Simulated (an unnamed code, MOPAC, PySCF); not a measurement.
Enthalpy of formation at 298 K: 8 cases among chlorinated organics, in kcal/mol, species as SMILES. Conventions: dispersion terms only where a functional's name holds one; no spin-orbit coupling; 6-31G* and kin with 6d, 5d where marked; UHF or UKS for open shells; non-relativistic. Ab initio and DFT rows: single points at B3LYP-D3(BJ) geometries (unnamed code), with unscaled harmonic terms from B3LYP/6-31G* (unnamed code) at its own minima, enthalpies of formation by atomisation with measured atoms. Semi-empirical rows: MOPAC heats of formation at their own minima for 298 K.

Measured values: Active Thermochemical Tables 1.112 (ions: stationary electron), as tabulated in the package chemicals; CRC Handbook, as tabulated in the package chemicals; G2/97 table in ASE (Curtiss et al.); they hold spin-orbit and core effects, anharmonicity and other conformers. 

```tsv
species	atoms	measured	error of AM1 (MOPAC)	error of B3LYP/STO-3G (unnamed code)	error of B3LYP/6-31+G* (unnamed code)	error of M06-2X/def2-TZVPD (PySCF)	error of wB97X-V/def2-TZVPD (unnamed code)
CCl (CH3Cl) [chloromethane]	5	-19.7	0.7	-70.7	5.5	0.6	0.2
ClC(Cl)Cl [chloroform]	5	-24.7	-4.3	-23.2	18.7	-1.7	-1.6
ClCCl	5	-22.6	-3.3	-47.3	11.1	-1.1	-1.2
ClC(Cl)(Cl)Cl [tetrachloromethane]	5	-23.3	-4.9	-0.9	27.4	-2.1	-1.9
ClC(Cl)=C(Cl)Cl	6	-3.0	-9.5	-7.5	27.8	-7.0	-4.7
Cl/C=C\Cl	6	1.1	-4.4	-51.8	14.8	-3.1	-1.5
CCCl	8	-26.6	0.4	-127.3	9.2	1.4	0.2
CCCCl [1-chloropropane]	11	-31.5	-1.5	-184.2	13.4	2.1	0.3
```

```csv
level,cases,mean signed error,mean absolute error,median absolute error,largest absolute error
AM1 (MOPAC),8,-3.35,3.62,3.80,9.5
B3LYP/STO-3G (unnamed code),8,-64.11,64.11,49.55,184.2
B3LYP/6-31+G* (unnamed code),8,15.99,15.99,14.10,27.8
M06-2X/def2-TZVPD (PySCF),8,-1.36,2.39,1.90,7.0
wB97X-V/def2-TZVPD (unnamed code),8,-1.27,1.45,1.35,4.7
```

AM1 lies above in 2 of 8 cases and within 2 kcal/mol in 3; mean signed error -3.35 kcal/mol, mean absolute 3.62 kcal/mol (3.30 over the 4 cases of up to 5 atoms, 3.95 over the larger). These figures hold for the species listed.

How the rows were picked: cases drawn at random among the computed members of the class that have a tabulated value. The batch they came from held 9 cases of this property in the class: 8 with a tabulated value, 1 with clean coupled cluster alone, 0 with neither, which enter no statistics. The levels are drawn from those run on every case listed, the commonest habits more often. No case is left out for the size of its miss. Left out are saddle points of the reference geometry, anions that the best level run finds unbound, excited spin states, species near biochemistry, 298 K rows of species without real B3LYP wavenumbers, cases with under five habitual levels, runs that failed or that the program found above a lower state of the same kind, table entries that another table contradicts, and a share of species set aside by lot.
